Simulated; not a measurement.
# Al2H (doublet): PBE, BLYP, r2SCAN, B97M-V, PBE0, B3LYP, wB97M-V, B2PLYP over vertical spin and charge gaps, def2-QZVPP, part 2 of 3

Gaussian basis; def2-QZVPP, all electrons in the functionals, frozen cores in the correlation of double hybrids and RPA. The steps go on from the part before.

## 14. B97M-V, charge 0, doublet

Contents of in.yaml:

```yaml
crystal:
  periodic: [false, false, false]
  atoms:
    - {symbol: Al, position_ang: [0.000000, 0.000000, 0.352569]}
    - {symbol: Al, position_ang: [0.000000, 0.000000, -2.324369]}
    - {symbol: H, position_ang: [0.000000, 0.000000, 1.971799]}
basis:
  gaussian: {orbitals: "def2-QZVPP.json"}
magnetization: {spin_polarized: true, initial_magnetization: 1}
hamiltonian: {xc: {name: B97M-V}}
```

Launch:

```sh
$ dft run in.yaml --threads 2 --pin off --events-out ev --progress --plain --max-ram 24576MiB --backend cuda --devices 0, --max-vram 18GiB
```

Standard output, cut to the lines that bear on the results:

```text
Functional definition: B97M-V
  name "B97M-V"
  cite "Mardirossian & Head-Gordon, J. Chem. Phys. 142, 074111 (2015) doi:10.1063/1.4907719"
  cite "Becke, J. Chem. Phys. 107, 8554 (1997) doi:10.1063/1.475007"
  cite "Vydrov & Van Voorhis, J. Chem. Phys. 133, 244103 (2010) doi:10.1063/1.3521275"
  # Of w^i u^j: cxij and so on, Table III.
[...]
  gx(w, u) = cx00 + cx01*u + cx02*u^2 + (cx10 + cx11*u)*w
[...]
  gos(w, u) = cos00 + cos01*u + cos03*u^3 + cos10*w + cos32*w^3*u^2
[...]
      + integral(e_c_pw_mod_opposite_spin*gos(b97_w_opposite, b97_u_opposite)) + vv10(b, c)
758 factors; their error is unknown
[...]
mean field -13205.14764269 eV, -485.2802250983 hartree, gradient 9.3e-6 eV, S^2 0.756902; 6 other end points of the search recorded, 0 dependent functions left out
reference -13205.14770999 eV, -485.2802275716 hartree; 14, 13 occupied and 156, 157 virtual orbitals, 758 factors
Total energy: -13205.14770999 eV, -485.2802275716 hartree
```

Run time: 12 s. Hardware: 1 × H100 (card shared with other runs) with 2 threads of AMD EPYC 7R13, shared host; peak host memory 0.88 GiB.

From the report: ⟨S²⟩ of the determinant 0.757 (pure doublet: 0.75).

## 15. B97M-V, charge 0, quartet

in.yaml: that of step 14 with these lines changed.

```diff
@@ -8,3 +8,3 @@
   gaussian: {orbitals: "def2-QZVPP.json"}
-magnetization: {spin_polarized: true, initial_magnetization: 1}
+magnetization: {spin_polarized: true, initial_magnetization: 3}
 hamiltonian: {xc: {name: B97M-V}}
```

Same command.

Standard output, cut to the lines that bear on the results:

```text
Functional definition: B97M-V
  name "B97M-V"
  cite "Mardirossian & Head-Gordon, J. Chem. Phys. 142, 074111 (2015) doi:10.1063/1.4907719"
  cite "Becke, J. Chem. Phys. 107, 8554 (1997) doi:10.1063/1.475007"
  cite "Vydrov & Van Voorhis, J. Chem. Phys. 133, 244103 (2010) doi:10.1063/1.3521275"
  # Of w^i u^j: cxij and so on, Table III.
[...]
  gx(w, u) = cx00 + cx01*u + cx02*u^2 + (cx10 + cx11*u)*w
[...]
  gos(w, u) = cos00 + cos01*u + cos03*u^3 + cos10*w + cos32*w^3*u^2
[...]
      + integral(e_c_pw_mod_opposite_spin*gos(b97_w_opposite, b97_u_opposite)) + vv10(b, c)
758 factors; their error is unknown
[...]
mean field -13204.31748276 eV, -485.2497172835 hartree, gradient 5.1e-5 eV, S^2 3.754582; 0 other end points of the search recorded, 0 dependent functions left out
reference -13204.31755339 eV, -485.2497198792 hartree; 15, 12 occupied and 155, 158 virtual orbitals, 758 factors
Total energy: -13204.31755339 eV, -485.2497198792 hartree
```

Wall time 5.5 s (1 × H100 (card shared with other runs) with 2 threads of AMD EPYC 7R13, shared host); peak host memory 0.86 GiB.

From the report: ⟨S²⟩ of the determinant 3.755 (pure quartet: 3.75).

From charge 0, doublet: +0.830 eV.

## 16. B97M-V, charge 1, singlet

in.yaml: that of step 15 with these lines changed.

```diff
@@ -8,3 +8,4 @@
   gaussian: {orbitals: "def2-QZVPP.json"}
-magnetization: {spin_polarized: true, initial_magnetization: 3}
+total_charge: 1
+magnetization: {spin_polarized: true, initial_magnetization: 0}
 hamiltonian: {xc: {name: B97M-V}}
```

The command is unchanged.

Standard output, cut to the lines that bear on the results:

```text
Functional definition: B97M-V
  name "B97M-V"
  cite "Mardirossian & Head-Gordon, J. Chem. Phys. 142, 074111 (2015) doi:10.1063/1.4907719"
  cite "Becke, J. Chem. Phys. 107, 8554 (1997) doi:10.1063/1.475007"
  cite "Vydrov & Van Voorhis, J. Chem. Phys. 133, 244103 (2010) doi:10.1063/1.3521275"
  # Of w^i u^j: cxij and so on, Table III.
[...]
  gx(w, u) = cx00 + cx01*u + cx02*u^2 + (cx10 + cx11*u)*w
[...]
  gos(w, u) = cos00 + cos01*u + cos03*u^3 + cos10*w + cos32*w^3*u^2
[...]
      + integral(e_c_pw_mod_opposite_spin*gos(b97_w_opposite, b97_u_opposite)) + vv10(b, c)
758 factors; their error is unknown
[...]
mean field -13198.81310612 eV, -485.0474351729 hartree, gradient 1.4e-5 eV, S^2 0.000000; 4 other end points of the search recorded, 0 dependent functions left out
reference -13198.81316896 eV, -485.0474374824 hartree; 13, 13 occupied and 157, 157 virtual orbitals, 758 factors
Total energy: -13198.81316896 eV, -485.0474374824 hartree
```

It took 4.2 s on 1 × H100 (card shared with other runs) with 2 threads of AMD EPYC 7R13, shared host; peak host memory 0.89 GiB.

From the report: ⟨S²⟩ of the determinant 0.000 (pure singlet: 0.00).

From charge 0, doublet: +6.335 eV.

## 17. B97M-V, charge 1, triplet

in.yaml: that of step 16 with these lines changed.

```diff
@@ -9,3 +9,3 @@
 total_charge: 1
-magnetization: {spin_polarized: true, initial_magnetization: 0}
+magnetization: {spin_polarized: true, initial_magnetization: 2}
 hamiltonian: {xc: {name: B97M-V}}
```

Launched as before.

Standard output, cut to the lines that bear on the results:

```text
Functional definition: B97M-V
  name "B97M-V"
  cite "Mardirossian & Head-Gordon, J. Chem. Phys. 142, 074111 (2015) doi:10.1063/1.4907719"
  cite "Becke, J. Chem. Phys. 107, 8554 (1997) doi:10.1063/1.475007"
  cite "Vydrov & Van Voorhis, J. Chem. Phys. 133, 244103 (2010) doi:10.1063/1.3521275"
  # Of w^i u^j: cxij and so on, Table III.
[...]
  gx(w, u) = cx00 + cx01*u + cx02*u^2 + (cx10 + cx11*u)*w
[...]
  gos(w, u) = cos00 + cos01*u + cos03*u^3 + cos10*w + cos32*w^3*u^2
[...]
      + integral(e_c_pw_mod_opposite_spin*gos(b97_w_opposite, b97_u_opposite)) + vv10(b, c)
758 factors; their error is unknown
[...]
mean field -13197.73276226 eV, -485.0077332684 hartree, gradient 6.6e-5 eV, S^2 2.004073; 1 other end points of the search recorded, 0 dependent functions left out
reference -13197.73284001 eV, -485.0077361259 hartree; 14, 12 occupied and 156, 158 virtual orbitals, 758 factors
Total energy: -13197.73284001 eV, -485.0077361259 hartree
```

Run time: 5.5 s. Hardware: 1 × H100 (card shared with other runs) with 2 threads of AMD EPYC 7R13, shared host; peak host memory 0.86 GiB.

From the report: ⟨S²⟩ of the determinant 2.004 (pure triplet: 2.00).

From charge 0, doublet: +7.415 eV.

## 18. PBE0, charge 0, doublet

in.yaml: that of step 17 with these lines changed.

```diff
@@ -8,4 +8,4 @@
   gaussian: {orbitals: "def2-QZVPP.json"}
-total_charge: 1
-magnetization: {spin_polarized: true, initial_magnetization: 2}
-hamiltonian: {xc: {name: B97M-V}}
+magnetization: {spin_polarized: true, initial_magnetization: 1}
+hamiltonian: {xc: {name: PBE0}}
+output: {orbitals: {seedname: orbitals}}
```

The command is unchanged.

Standard output, cut to the lines that bear on the results:

```text
Functional definition: PBE0
  name "PBE0"
  cite "Adamo & Barone, J. Chem. Phys. 110, 6158 (1999) doi:10.1063/1.478522"
  cite "Perdew, Burke & Ernzerhof, Phys. Rev. Lett. 77, 3865 (1996) doi:10.1103/PhysRevLett.77.3865"
  parent pbe
[...]
868 factors; their error is unknown
[...]
mean field -13202.05639145 eV, -485.1666237107 hartree, gradient 8.4e-6 eV, S^2 0.759646; 2 other end points of the search recorded, 0 dependent functions left out
reference -13202.05642699 eV, -485.1666250168 hartree; 14, 13 occupied and 156, 157 virtual orbitals, 868 factors
Total energy: -13202.05642699 eV, -485.1666250168 hartree
```

Run time: 3.5 s. Hardware: 1 × H100 (card shared with other runs) with 2 threads of AMD EPYC 7R13, shared host; peak host memory 0.82 GiB.

From the report: ⟨S²⟩ of the determinant 0.760 (pure doublet: 0.75).

## 19. PBE0, charge 0, quartet

in.yaml: that of step 18 with these lines changed.

```diff
@@ -8,3 +8,3 @@
   gaussian: {orbitals: "def2-QZVPP.json"}
-magnetization: {spin_polarized: true, initial_magnetization: 1}
+magnetization: {spin_polarized: true, initial_magnetization: 3}
 hamiltonian: {xc: {name: PBE0}}
```

Launched as before.

Standard output, cut to the lines that bear on the results:

```text
Functional definition: PBE0
  name "PBE0"
  cite "Adamo & Barone, J. Chem. Phys. 110, 6158 (1999) doi:10.1063/1.478522"
  cite "Perdew, Burke & Ernzerhof, Phys. Rev. Lett. 77, 3865 (1996) doi:10.1103/PhysRevLett.77.3865"
  parent pbe
[...]
868 factors; their error is unknown
[...]
mean field -13201.26388221 eV, -485.1374995332 hartree, gradient 6.5e-5 eV, S^2 3.758153; 1 other end points of the search recorded, 0 dependent functions left out
reference -13201.26392080 eV, -485.1375009515 hartree; 15, 12 occupied and 155, 158 virtual orbitals, 868 factors
Total energy: -13201.26392080 eV, -485.1375009515 hartree
```

Run time: 6 s. Hardware: 1 × H100 (card shared with other runs) with 2 threads of AMD EPYC 7R13, shared host; peak host memory 0.8 GiB.

From the report: ⟨S²⟩ of the determinant 3.758 (pure quartet: 3.75).

From charge 0, doublet: +0.793 eV.

## 20. PBE0, charge 1, singlet

in.yaml: that of step 19 with these lines changed.

```diff
@@ -8,3 +8,4 @@
   gaussian: {orbitals: "def2-QZVPP.json"}
-magnetization: {spin_polarized: true, initial_magnetization: 3}
+total_charge: 1
+magnetization: {spin_polarized: true, initial_magnetization: 0}
 hamiltonian: {xc: {name: PBE0}}
```

Launched as before.

Standard output, cut to the lines that bear on the results:

```text
Functional definition: PBE0
  name "PBE0"
  cite "Adamo & Barone, J. Chem. Phys. 110, 6158 (1999) doi:10.1063/1.478522"
  cite "Perdew, Burke & Ernzerhof, Phys. Rev. Lett. 77, 3865 (1996) doi:10.1103/PhysRevLett.77.3865"
  parent pbe
[...]
868 factors; their error is unknown
[...]
mean field -13195.71424801 eV, -484.9335542379 hartree, gradient 3.4e-6 eV, S^2 0.000000; 1 other end points of the search recorded, 0 dependent functions left out
reference -13195.71428088 eV, -484.9335554458 hartree; 13, 13 occupied and 157, 157 virtual orbitals, 868 factors
Total energy: -13195.71428088 eV, -484.9335554458 hartree
```

Wall time 2.5 s (1 × H100 (card shared with other runs) with 2 threads of AMD EPYC 7R13, shared host); peak host memory 0.83 GiB.

From the report: ⟨S²⟩ of the determinant 0.000 (pure singlet: 0.00).

From charge 0, doublet: +6.342 eV.

## 21. PBE0, charge 1, triplet

in.yaml: that of step 20 with these lines changed.

```diff
@@ -9,3 +9,3 @@
 total_charge: 1
-magnetization: {spin_polarized: true, initial_magnetization: 0}
+magnetization: {spin_polarized: true, initial_magnetization: 2}
 hamiltonian: {xc: {name: PBE0}}
```

Launched as before.

Standard output, cut to the lines that bear on the results:

```text
Functional definition: PBE0
  name "PBE0"
  cite "Adamo & Barone, J. Chem. Phys. 110, 6158 (1999) doi:10.1063/1.478522"
  cite "Perdew, Burke & Ernzerhof, Phys. Rev. Lett. 77, 3865 (1996) doi:10.1103/PhysRevLett.77.3865"
  parent pbe
[...]
868 factors; their error is unknown
[...]
mean field -13194.67764521 eV, -484.8954597879 hartree, gradient 1.6e-5 eV, S^2 2.012593; 1 other end points of the search recorded, 0 dependent functions left out
reference -13194.67768516 eV, -484.8954612559 hartree; 14, 12 occupied and 156, 158 virtual orbitals, 868 factors
Total energy: -13194.67768516 eV, -484.8954612559 hartree
```

It took 4.1 s on 1 × H100 (card shared with other runs) with 2 threads of AMD EPYC 7R13, shared host; peak host memory 0.81 GiB.

From the report: ⟨S²⟩ of the determinant 2.013 (pure triplet: 2.00).

From charge 0, doublet: +7.379 eV.

## 22. B3LYP, charge 0, doublet

Contents of in.yaml:

```yaml
crystal:
  periodic: [false, false, false]
  atoms:
    - {symbol: Al, position_ang: [0.000000, 0.000000, 0.352569]}
    - {symbol: Al, position_ang: [0.000000, 0.000000, -2.324369]}
    - {symbol: H, position_ang: [0.000000, 0.000000, 1.971799]}
basis:
  gaussian: {orbitals: "def2-QZVPP.json"}
magnetization: {spin_polarized: true, initial_magnetization: 1}
hamiltonian: {xc: {name: B3LYP}}
```

Same command.

Standard output, cut to the lines that bear on the results:

```text
Functional definition: B3LYP
  name "B3LYP"
  cite "Stephens, Devlin, Chabalowski & Frisch, J. Phys. Chem. 98, 11623 (1994) doi:10.1021/j100096a001"
  cite "Becke, Phys. Rev. A 38, 3098 (1988) doi:10.1103/PhysRevA.38.3098"
  cite "Lee, Yang & Parr, Phys. Rev. B 37, 785 (1988) doi:10.1103/PhysRevB.37.785"
  cite "Vosko, Wilk & Nusair, Can. J. Phys. 58, 1200 (1980) doi:10.1139/p80-159"
[...]
830 factors; their error is unknown
[...]
mean field -13209.57717387 eV, -485.4430073669 hartree, gradient 2.2e-5 eV, S^2 0.755334; 2 other end points of the search recorded, 0 dependent functions left out
reference -13209.57739285 eV, -485.4430154143 hartree; 14, 13 occupied and 156, 157 virtual orbitals, 830 factors
Total energy: -13209.57739285 eV, -485.4430154143 hartree
```

Run time: 9 s. Hardware: 1 × H100 (card shared with other runs) with 2 threads of AMD EPYC 7R13, shared host; peak host memory 0.8 GiB.

From the report: ⟨S²⟩ of the determinant 0.755 (pure doublet: 0.75).

## 23. B3LYP, charge 0, quartet

in.yaml: that of step 22 with these lines changed.

```diff
@@ -8,3 +8,3 @@
   gaussian: {orbitals: "def2-QZVPP.json"}
-magnetization: {spin_polarized: true, initial_magnetization: 1}
+magnetization: {spin_polarized: true, initial_magnetization: 3}
 hamiltonian: {xc: {name: B3LYP}}
```

Launched as before.

Standard output, cut to the lines that bear on the results:

```text
Functional definition: B3LYP
  name "B3LYP"
  cite "Stephens, Devlin, Chabalowski & Frisch, J. Phys. Chem. 98, 11623 (1994) doi:10.1021/j100096a001"
  cite "Becke, Phys. Rev. A 38, 3098 (1988) doi:10.1103/PhysRevA.38.3098"
  cite "Lee, Yang & Parr, Phys. Rev. B 37, 785 (1988) doi:10.1103/PhysRevB.37.785"
  cite "Vosko, Wilk & Nusair, Can. J. Phys. 58, 1200 (1980) doi:10.1139/p80-159"
[...]
830 factors; their error is unknown
[...]
mean field -13208.52802134 eV, -485.4044517224 hartree, gradient 4.7e-5 eV, S^2 3.755267; 1 other end points of the search recorded, 0 dependent functions left out
reference -13208.52823601 eV, -485.4044596114 hartree; 15, 12 occupied and 155, 158 virtual orbitals, 830 factors
Total energy: -13208.52823601 eV, -485.4044596114 hartree
```

Wall time 4.7 s (1 × H100 (card shared with other runs) with 2 threads of AMD EPYC 7R13, shared host); peak host memory 0.8 GiB.

From the report: ⟨S²⟩ of the determinant 3.755 (pure quartet: 3.75).

From charge 0, doublet: +1.049 eV.

## 24. B3LYP, charge 1, singlet

in.yaml: that of step 23 with these lines changed.

```diff
@@ -8,3 +8,4 @@
   gaussian: {orbitals: "def2-QZVPP.json"}
-magnetization: {spin_polarized: true, initial_magnetization: 3}
+total_charge: 1
+magnetization: {spin_polarized: true, initial_magnetization: 0}
 hamiltonian: {xc: {name: B3LYP}}
```

Launched as before.

Standard output, cut to the lines that bear on the results:

```text
Functional definition: B3LYP
  name "B3LYP"
  cite "Stephens, Devlin, Chabalowski & Frisch, J. Phys. Chem. 98, 11623 (1994) doi:10.1021/j100096a001"
  cite "Becke, Phys. Rev. A 38, 3098 (1988) doi:10.1103/PhysRevA.38.3098"
  cite "Lee, Yang & Parr, Phys. Rev. B 37, 785 (1988) doi:10.1103/PhysRevB.37.785"
  cite "Vosko, Wilk & Nusair, Can. J. Phys. 58, 1200 (1980) doi:10.1139/p80-159"
[...]
830 factors; their error is unknown
[...]
mean field -13203.34598294 eV, -485.2140153236 hartree, gradient 9.3e-6 eV, S^2 0.000000; 1 other end points of the search recorded, 0 dependent functions left out
reference -13203.34621631 eV, -485.2140238998 hartree; 13, 13 occupied and 157, 157 virtual orbitals, 830 factors
Total energy: -13203.34621631 eV, -485.2140238998 hartree
```

Wall time 2.5 s (1 × H100 (card shared with other runs) with 2 threads of AMD EPYC 7R13, shared host); peak host memory 0.8 GiB.

From the report: ⟨S²⟩ of the determinant 0.000 (pure singlet: 0.00).

From charge 0, doublet: +6.231 eV.

(Continued in part 3 of 3.)
